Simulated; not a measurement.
Question: K (bcc (W type), space group No. 229) is relaxed with PBE (plane waves, PAW). What lattice parameters of the conventional cell result?

Answer: a = 5.282 Å.

Measured, for comparison: a (Å) 5.212 [static lattice; 0 K; as given in Gábor I. Csonka, John P. Perdew, Adrienn Ruzsinszky et al., Physical Review B (2009), arXiv:0903.4037] against 5.282. The calculation is for a static lattice.

Space group Im-3m (bcc (W type)). The cell was relaxed with PBE under the symmetry of its start.

Potentials: the earlier of the program's two PAW sets.
